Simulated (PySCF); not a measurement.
# SiH2F (SMILES F[SiH2]): UM06-2X/STO-3G

Aim: the vertical ionisation energy of SiH2F at UM06-2X/STO-3G, from 2 runs. 

The calculation is run with PySCF 2.14.0.

8 further runs of the same task are left out: 8 set aside as unsound or not needed.

**1. The structure to begin with**

SiH2F has 4 atoms, charge 0, and is taken as a doublet. As SMILES, `F[SiH2]`. Geometry: relaxed at GFN2-xTB.

Bond lengths: F1–Si2 1.621 Å, Si2–H3 1.448 Å, Si2–H4 1.448 Å. Angles: F1–Si2–H3 104.7°, F1–Si2–H4 104.7°, H3–Si2–H4 120.2°.

**2. The energy at UM06-2X/STO-3G**

File start.xyz:

```xyz
4

F      1.205590     0.647540    -0.425510
Si    -0.122150    -0.264920    -0.246870
H     -1.219930     0.678520    -0.261640
H      0.136490    -1.061140     0.934020
```

File input.py:

```python
# F[SiH2]
from pyscf import gto, dft

mol = gto.M(
    atom='start.xyz',
    spin=1,
    max_memory=1860,
    verbose=3,
    basis='sto-3g',
    charge=0,
)

mf = dft.UKS(mol)
mf.xc = 'm06-2x'
mf.grids.level = 5
mf.conv_tol = 1e-10
mf.kernel()
if not mf.converged:
    mf = mf.newton().run(mf.mo_coeff, mf.mo_occ)

e_final = mf.e_tot
print('E(%s) = %.9f' % ('M06-2X', e_final))
```

On the command line:

```console
OMP_NUM_THREADS=1 python input.py
```

The program printed:

```text
WARN: HOMO -0.0987805441149022 >= LUMO -0.0987805441149028

converged SCF energy = -385.667244429944  <S^2> = 0.75092046  2S+1 = 2.0009202
E(M06-2X) = -385.667244430
```

Wall time 4.8 s (1 thread of Arm Neoverse V2, shared host); peak memory 0.2 GiB.

**3. The singlet cation, same level**

File job.py:

```python
from pyscf import gto, dft

system = gto.Mole()
system.atom = 'F 1.205590 0.647540 -0.425510; Si -0.122150 -0.264920 -0.246870; H -1.219930 0.678520 -0.261640; H 0.136490 -1.061140 0.934020'
system.charge = 1
system.verbose = 4
system.basis = 'sto-3g'
system.max_memory = 1860
system.build()

mf = dft.RKS(system, xc='m06-2x')
mf.grids.level = 5
mf.conv_tol = 1e-10
mf.kernel()
if not mf.converged:
    mf = mf.newton().run(mf.mo_coeff, mf.mo_occ)

etot = mf.e_tot
print('Final energy', etot)
```

On the command line:

```console
OMP_NUM_THREADS=1 python job.py
```

The program printed:

```text
PySCF version 2.14.0

[INPUT] num. atoms = 4
[INPUT] num. electrons = 24
[INPUT] charge = 1
[INPUT] spin (= nelec alpha-beta = 2S) = 0
[INPUT] symmetry False subgroup None
[INPUT] Mole.unit = angstrom
[INPUT] Symbol           X                Y                Z      unit          X                Y                Z       unit  Magmom
[INPUT]  1 F      1.205590000000   0.647540000000  -0.425510000000 AA    2.278234918514   1.223673254701  -0.804097363264 Bohr   0.0
[INPUT]  2 Si    -0.122150000000  -0.264920000000  -0.246870000000 AA   -0.230830046116  -0.500626244920  -0.466516688371 Bohr   0.0
[INPUT]  3 H     -1.219930000000   0.678520000000  -0.261640000000 AA   -2.305333591141   1.282216970040  -0.494427943231 Bohr   0.0
[INPUT]  4 H      0.136490000000  -1.061140000000   0.934020000000 AA    0.257928718742  -2.005263979821   1.765041994866 Bohr   0.0

nuclear repulsion = 55.4994572990351
number of shells = 10
number of NR pGTOs = 48
number of NR cGTOs = 16
basis = sto-3g
ecp = {}

******** <class 'pyscf.dft.rks.RKS'> ********
method = RKS
initial guess = minao
damping factor = 0
level_shift factor = 0
DIIS = <class 'pyscf.scf.diis.CDIIS'>
diis_start_cycle = 1
diis_space = 8
diis_damp = 0
SCF conv_tol = 1e-10
SCF conv_tol_grad = None
SCF max_cycles = 50
direct_scf = True
direct_scf_tol = 1e-13
XC library pyscf.dft.libxc version 7.0.0
    S. Lehtola, C. Steigemann, M. J.T. Oliveira, and M. A.L. Marques.,  SoftwareX 7, 1–5 (2018)
XC functionals = m06-2x
    Y. Zhao and D. G. Truhlar.,  Theor. Chem. Acc. 120, 215 (2008)
    Y. Zhao and D. G. Truhlar.,  Theor. Chem. Acc. 120, 215 (2008)
radial grids:
    Treutler-Ahlrichs [JCP 102, 346 (1995); DOI:10.1063/1.469408] (M4) radial grids

becke partition: Becke, JCP 88, 2547 (1988); DOI:10.1063/1.454033
pruning grids: <function nwchem_prune>
grids dens level: 5
symmetrized grids: False
atomic radii adjust function: <function treutler_atomic_radii_adjust>
small_rho_cutoff = 0
Set gradient conv threshold to 1e-05
Initial guess from minao.
tot grids = 134512
init E= -385.431291340649
  HOMO = -0.374825364633133  LUMO = -0.0987805441149086  gap/eV = 7.51156
cycle= 1 E= -385.314733834267  delta_E= 0.117  |g|= 0.474  |ddm|= 2.18
  HOMO = -0.405745622670388  LUMO = -0.309087089291713  gap/eV = 2.63021
cycle= 2 E= -384.897205263643  delta_E= 0.418  |g|= 1.33  |ddm|=  2.3
  HOMO = -0.601579767497229  LUMO = -0.334902249123377  gap/eV = 7.25666
cycle= 3 E= -385.439502830478  delta_E= -0.542  |g|= 0.0534  |ddm|= 1.46
  HOMO = -0.613389291595039  LUMO = -0.310285284897121  gap/eV = 8.24788
cycle= 4 E= -385.440735092507  delta_E= -0.00123  |g|= 0.0108  |ddm|= 0.0905
  HOMO = -0.618599126222334  LUMO = -0.310797914234358  gap/eV = 8.37570
cycle= 5 E= -385.440816226403  delta_E= -8.11e-05  |g|= 0.00277  |ddm|= 0.0281
  HOMO = -0.61763936060489  LUMO = -0.310774503364148  gap/eV = 8.35022
cycle= 6 E= -385.440823003288  delta_E= -6.78e-06  |g|= 0.00117  |ddm|= 0.00891
  HOMO = -0.617268015054809  LUMO = -0.310892363686295  gap/eV = 8.33691
cycle= 7 E= -385.440823800609  delta_E= -7.97e-07  |g|= 6.97e-05  |ddm|= 0.00308
  HOMO = -0.617271027793234  LUMO = -0.310885750614322  gap/eV = 8.33717
cycle= 8 E= -385.440823806686  delta_E= -6.08e-09  |g|= 9.29e-06  |ddm|= 0.000292
  HOMO = -0.617270354745509  LUMO = -0.310886136223414  gap/eV = 8.33714
cycle= 9 E= -385.440823806827  delta_E= -1.4e-10  |g|= 4.42e-06  |ddm|= 5.2e-05
  HOMO = -0.61726887102073  LUMO = -0.310886393414869  gap/eV = 8.33709
cycle= 10 E= -385.440823806835  delta_E= -8.75e-12  |g|= 3.48e-07  |ddm|= 8.79e-06
  HOMO = -0.617268759064245  LUMO = -0.310886406950372  gap/eV = 8.33709
Extra cycle  E= -385.440823806836  delta_E= -2.27e-13  |g|= 2.18e-07  |ddm|= 9.35e-07
converged SCF energy = -385.440823806836
Final energy -385.4408238068357
```

Wall time 2.8 s (1 thread of Arm Neoverse V2, shared host); peak memory 0.18 GiB.

**4. Results**

At UM06-2X/STO-3G:

| quantity | value |
| --- | --- |
| doublet SiH2F: total energy | -385.66724 Eh |
| doublet SiH2F: dipole moment | 0.93 D |
| doublet SiH2F: HOMO energy (highest over α and β) | -3.79 eV |
| doublet SiH2F: LUMO energy (lowest over α and β) | 2.85 eV |
| doublet SiH2F: ⟨S²⟩ | 0.751 |
| singlet cation: total energy | -385.44082 Eh |
| singlet cation: HOMO energy | -16.80 eV |
| singlet cation: LUMO energy | -8.46 eV |
| singlet cation: HOMO–LUMO gap | 8.34 eV |
| vertical ionisation energy (to the singlet cation) | 6.161 eV |

The vertical ionisation energy comes to 6.16 eV (142 kcal/mol). Only the singlet of the ionised species was computed; a triplet could lie lower. In a minimal basis such a difference can be off by several eV, whatever the method.
